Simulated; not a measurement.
## Ru, first-principles data

Ru:
```xyz
2
Lattice="2.7048 0.0000 0.0000 -1.3524 2.3424 0.0000 0.0000 0.0000 4.2661" Properties=species:S:1:pos:R:3 pbc="T T T"
Ru     1.3524     0.7808     3.1996
Ru     0.0000     1.5616     1.0665
```

Space group P6_3/mmc (No. 194), hcp (Mg type); conventional cell a = b = 2.7048 Å, c = 4.2661 Å, α = β = 90.00°, γ = 120.00°.

Method: plane-wave PAW r²SCAN. The cell and atoms are relaxed at this level. Other levels are named where they apply.

Cell and energy:

| Quantity | Result |
|---|---|
| Volume per atom | 13.51 Å³ |
| Density | 12.42 g/cm³ |

Electronic structure:

| Item | Result |
|---|---|
| Electronic character | metallic (no gap) |
| Density of states at the Fermi level | 0.78 states/eV per atom (mean over ±0.08 eV) |
| Gap with spin–orbit coupling | none (metallic) |

Mechanics:

| Property | Result |
|---|---|
| Bulk modulus (Birch–Murnaghan fit) | 338 GPa |
| Pressure derivative B′ | 4.8 |
| Elastic constants (relaxed ions, GPa) | C11 = 608, C12 = 199, C13 = 186, C33 = 688, C44 = 197 |
| Mechanical stability | stable (all eigenvalues of C positive) |
| Hill bulk and shear moduli | 338 and 208 GPa |
| Young's modulus | 518 GPa |
| Poisson's ratio | 0.24 |
| Debye temperature from the elastic constants | 567 K |

Measured values beside these (the calculation is for a static lattice, so differences also hold thermal and zero-point effects unless the basis says static lattice):

| quantity | measured | r²SCAN | basis and source |
|---|---|---|---|
| V (Å³/atom) | 13.45 | 13.51 | static lattice; 0 K; as given in K. Lejaeghere, V. Van Speybroeck, G. Van Oost et al., Critical reviews in solid state and materials sciences (2013), arXiv:1204.2733 |
| B₀ (GPa) | 318 | 338 | static lattice; 0 K; zero-point energy and finite temperature contributions removed; as given in Vázquez-Parga, Fernández-Martínez, Viñes, J. Chem. Theory Comput. (2023), doi:10.1021/acs.jctc.3c00612 |
| C11 (GPa) | 563 | 608 | temperature not stated; as given in Michael J. Mehl, Dimitrios A. Papaconstantopoulos, Physical review. B, Condensed matter (1996), arXiv:mtrl-th/9602003 |
| C12 (GPa) | 188 | 199 | temperature not stated; as given in Michael J. Mehl, Dimitrios A. Papaconstantopoulos, Physical review. B, Condensed matter (1996), arXiv:mtrl-th/9602003 |
| C13 (GPa) | 168 | 186 | temperature not stated; as given in Michael J. Mehl, Dimitrios A. Papaconstantopoulos, Physical review. B, Condensed matter (1996), arXiv:mtrl-th/9602003 |
| C33 (GPa) | 624 | 688 | temperature not stated; as given in Michael J. Mehl, Dimitrios A. Papaconstantopoulos, Physical review. B, Condensed matter (1996), arXiv:mtrl-th/9602003 |
| C44 (GPa) | 181 | 197 | temperature not stated; as given in Michael J. Mehl, Dimitrios A. Papaconstantopoulos, Physical review. B, Condensed matter (1996), arXiv:mtrl-th/9602003 |

Symmetry was held in the r²SCAN relaxation. No spin polarisation was allowed. As this level gives no gap, shear constants depend on the k-mesh and smearing (Fermi–Dirac, 0.1 eV here). Axis ratios of metals converge slowly with the k-mesh, so a and c are less sure than the volume. Spin–orbit coupling is left out wherever it is not named.

Potentials: the earlier of the program's two PAW sets. The files were generated under PBE; for other functionals the program regenerates the frozen cores, and for LDA and PBEsol the local potential too.
